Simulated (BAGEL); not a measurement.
# B3LYP/cc-pVDZ (density fitting with qzvpp-jkfit) run of C2H7N (dimethylamine)

What is the energy change on altering one bond length of C2H7N (dimethylamine) at B3LYP/cc-pVDZ (density fitting with qzvpp-jkfit)? 

The results are computed with BAGEL 1.2.2.

**The experiment to reproduce.**

From NIST CCCBDB, for the gas: dipole moment 1.03 D.

The runs below are set against these values where they give the same quantity.

## 1. The structure to begin with

C2H7N: 10 atoms, total charge 0, spin state singlet. As SMILES, `CNC`. The coordinates come from a PBE0-D4/def2-TZVP relaxation.

Bond lengths: C1–N2 1.445 Å, N2–C3 1.445 Å, C1–H4 1.092 Å, C1–H5 1.094 Å, C1–H6 1.104 Å, N2–H7 1.011 Å, C3–H8 1.094 Å, C3–H9 1.092 Å, C3–H10 1.104 Å. Some angles: C1–N2–C3 112.8°, C1–N2–H7 109.8°, C3–N2–H7 109.8°, N2–C1–H4 110.0°, N2–C1–H5 109.4°, N2–C1–H6 114.0°, N2–C3–H8 109.4°, N2–C3–H9 110.0°, N2–C3–H10 114.0°, H4–C1–H5 107.5°.

## 2. A single-point energy at B3LYP/cc-pVDZ (density fitting with qzvpp-jkfit)

Contents of dft.json:

```json
{ "bagel" : [

{
  "title" : "molecule",
  "basis" : "cc-pvdz.json",
  "df_basis" : "qzvpp-jkfit",
  "angstrom" : true,
  "geometry" : [
    { "atom" : "C", "xyz" : [   -0.856700,    0.407300,   -0.748800 ] },
    { "atom" : "N", "xyz" : [   -0.459900,   -0.174400,    0.512500 ] },
    { "atom" : "C", "xyz" : [    0.945800,   -0.503900,    0.558500 ] },
    { "atom" : "H", "xyz" : [   -1.910600,    0.690500,   -0.714000 ] },
    { "atom" : "H", "xyz" : [   -0.740700,   -0.334800,   -1.544500 ] },
    { "atom" : "H", "xyz" : [   -0.268400,    1.295100,   -1.038900 ] },
    { "atom" : "H", "xyz" : [   -0.689100,    0.456900,    1.268600 ] },
    { "atom" : "H", "xyz" : [    1.158300,   -1.294800,   -0.167100 ] },
    { "atom" : "H", "xyz" : [    1.207400,   -0.885700,    1.547500 ] },
    { "atom" : "H", "xyz" : [    1.613700,    0.343700,    0.326200 ] }
  ]
},
{ "title" : "ks", "xc_func" : "b3lyp" },
{ "title" : "print", "file" : "orbitals.molden", "orbitals" : true }

]}
```

The basis set cc-pVDZ is read from a file made from the Basis Set Exchange's data (not shown).

Launch:

```console
BAGEL_NUM_THREADS=1 BAGEL dft.json > dft.out
```

The program printed:

```text
* using 1 threads per process

  ===============================================================
  ===============================================================

  *** Geometry ***

  { "atom" : "C", "xyz" : [     -1.618928,      0.769685,     -1.415027 ] },
  { "atom" : "N", "xyz" : [     -0.869085,     -0.329568,      0.968485 ] },
  { "atom" : "C", "xyz" : [      1.787303,     -0.952233,      1.055412 ] },
  { "atom" : "H", "xyz" : [     -3.610511,      1.304856,     -1.349264 ] },
  { "atom" : "H", "xyz" : [     -1.399720,     -0.632680,     -2.918682 ] },
  { "atom" : "H", "xyz" : [     -0.507202,      2.447384,     -1.963236 ] },
  { "atom" : "H", "xyz" : [     -1.302210,      0.863416,      2.397307 ] },
  { "atom" : "H", "xyz" : [      2.188870,     -2.446817,     -0.315773 ] },
  { "atom" : "H", "xyz" : [      2.281655,     -1.673730,      2.924351 ] },
  { "atom" : "H", "xyz" : [      3.049451,      0.649499,      0.616429 ] },

  Number of auxiliary basis functions:      353

  Since a DF basis is specified, we compute 2- and 3-index integrals:
    o Being stored without compression. Storage requirement is 0.017 GB

  Number of basis functions:       77
  Number of electrons      :       26

    * METHOD: MOLECULE                             0.11

  *** Kohn-Sham DFT ***

    * Removing 18290 points whose weight is below 1.00e-10
    * Grid points: 130770

  === Nuclear Repulsion ===
    84.5200591769

       - DIIS with orbital gradients will be used.

  === KS iteration (b3lyp / cc-pvdz.json) ===
      0       -110.85960490          0.12053735           0.28
      1       -114.20371052          0.14348147           0.27
      2       -113.36210995          0.19990766           0.27
      3       -132.87886932          0.06819966           0.27
      4       -134.49261376          0.04095406           0.27
      5       -134.96505425          0.02363349           0.27
      6       -135.13254611          0.00857031           0.27
      7       -135.16526164          0.00117372           0.27
      8       -135.16587803          0.00017358           0.27
      9       -135.16588629          0.00006390           0.27
     10       -135.16588769          0.00001296           0.27
     11       -135.16588775          0.00000308           0.27
     12       -135.16588775          0.00000041           0.27
     13       -135.16588775          0.00000029           0.27
     14       -135.16588775          0.00000005           0.27
     15       -135.16588775          0.00000001           0.27
    * SCF iteration converged.

    * Permanent dipole moment:
           (   -0.106835,    -0.300987,    -0.062457) a.u.

    * METHOD: KS                                   5.02

    * METHOD: PRINT                                0.01

  ===============================================================
```

Run time: 5.4 s. Hardware: 1 thread of Arm Neoverse V2, shared host; peak memory 0.44 GiB.

## 3. The distorted shape at the same level

Contents of calc.json:

```json
{ "bagel": [

{
  "title": "molecule",
  "basis": "cc-pvdz.json",
  "df_basis": "qzvpp-jkfit",
  "angstrom": true,
  "geometry": [
    { "atom": "C", "xyz": [      -1.190667,      -0.016522,      -0.632644 ] },
    { "atom": "N", "xyz": [      -0.793867,      -0.598222,       0.628656 ] },
    { "atom": "C", "xyz": [       0.611833,      -0.927722,       0.674656 ] },
    { "atom": "H", "xyz": [      -2.244567,       0.266678,      -0.597844 ] },
    { "atom": "H", "xyz": [      -1.074667,      -0.758622,      -1.428344 ] },
    { "atom": "H", "xyz": [      -0.602367,       0.871278,      -0.922744 ] },
    { "atom": "H", "xyz": [      -1.023067,       0.033078,       1.384756 ] },
    { "atom": "H", "xyz": [       0.824333,      -1.718622,      -0.050944 ] },
    { "atom": "H", "xyz": [       0.873433,      -1.309522,       1.663656 ] },
    { "atom": "H", "xyz": [       1.613700,       0.343700,       0.326200 ] }
  ]
},

{ "title": "ks", "xc_func": "b3lyp" },

{ "title": "print", "file": "orbitals.molden", "orbitals": true }

]}
```

The basis set cc-pVDZ is read from a file made from the Basis Set Exchange's data (not shown).

Launch:

```console
BAGEL_NUM_THREADS=1 BAGEL calc.json > calc.out
```

The program printed:

```text
* using 1 threads per process

  ===============================================================
  ===============================================================

  *** Geometry ***

  { "atom" : "C", "xyz" : [     -2.250035,     -0.031222,     -1.195524 ] },
  { "atom" : "N", "xyz" : [     -1.500191,     -1.130476,      1.187988 ] },
  { "atom" : "C", "xyz" : [      1.156197,     -1.753141,      1.274915 ] },
  { "atom" : "H", "xyz" : [     -4.241617,      0.503948,     -1.129761 ] },
  { "atom" : "H", "xyz" : [     -2.030826,     -1.433588,     -2.699179 ] },
  { "atom" : "H", "xyz" : [     -1.138309,      1.646477,     -1.743733 ] },
  { "atom" : "H", "xyz" : [     -1.933316,      0.062508,      2.616810 ] },
  { "atom" : "H", "xyz" : [      1.557764,     -3.247725,     -0.096270 ] },
  { "atom" : "H", "xyz" : [      1.650549,     -2.474638,      3.143854 ] },
  { "atom" : "H", "xyz" : [      3.049451,      0.649499,      0.616429 ] },

  Number of auxiliary basis functions:      353

  Since a DF basis is specified, we compute 2- and 3-index integrals:
    o Being stored without compression. Storage requirement is 0.017 GB

  Number of basis functions:       77
  Number of electrons      :       26

    * METHOD: MOLECULE                             0.11

  *** Kohn-Sham DFT ***

    * Removing 17626 points whose weight is below 1.00e-10
    * Grid points: 131434

  === Nuclear Repulsion ===
    82.9581447094

       - DIIS with orbital gradients will be used.

  === KS iteration (b3lyp / cc-pvdz.json) ===
      0       -110.88833658          0.11947383           0.28
      1       -113.41610985          0.13906514           0.27
      2       -112.57220846          0.19818577           0.27
      3       -132.04917850          0.07392927           0.27
      4       -134.26042855          0.04454025           0.27
      5       -134.81767338          0.02663554           0.27
      6       -135.04912458          0.01118933           0.28
      7       -135.09690642          0.00423829           0.27
      8       -135.10393475          0.00135369           0.28
      9       -135.10470237          0.00013564           0.28
     10       -135.10470912          0.00005119           0.27
     11       -135.10471033          0.00000964           0.28
     12       -135.10471037          0.00000348           0.28
     13       -135.10471037          0.00000156           0.28
     14       -135.10471037          0.00000044           0.27
     15       -135.10471037          0.00000019           0.28
     16       -135.10471037          0.00000008           0.28
     17       -135.10471037          0.00000004           0.28
     18       -135.10471037          0.00000001           0.28
    * SCF iteration converged.

    * Permanent dipole moment:
           (    0.341195,    -0.033893,    -0.097923) a.u.

    * METHOD: KS                                   5.87

    * METHOD: PRINT                                0.01

  ===============================================================
```

Run time: 6.3 s. Hardware: 1 thread of Arm Neoverse V2, shared host; peak memory 0.44 GiB.

## 4. Summary of results

At B3LYP/cc-pVDZ (density fitting with qzvpp-jkfit):

| quantity | value |
| --- | --- |
| first shape: total energy | -135.16589 Eh |
| first shape: dipole moment | 0.83 D |
| first shape: HOMO energy | -5.85 eV |
| first shape: LUMO energy | 1.63 eV |
| first shape: HOMO–LUMO gap | 7.48 eV |
| distorted shape: total energy | -135.10471 Eh |
| distorted shape: dipole moment | 0.91 D |
| distorted shape: HOMO energy | -6.17 eV |
| distorted shape: LUMO energy | 0.25 eV |
| distorted shape: HOMO–LUMO gap | 6.42 eV |
| energy change with the C3–H10 bond stretched from 1.104 to 1.656 Å | 1.665 eV |

**Reading.** With the C3–H10 bond stretched from 1.104 to 1.656 Å the energy rises by 1.66 eV (161 kJ/mol). The first shape isn't relaxed at this level, so the change isn't measured from a minimum. The measured dipole moment is 1.03 D (NIST CCCBDB); the computed value is 0.20 D (20 %) too low.
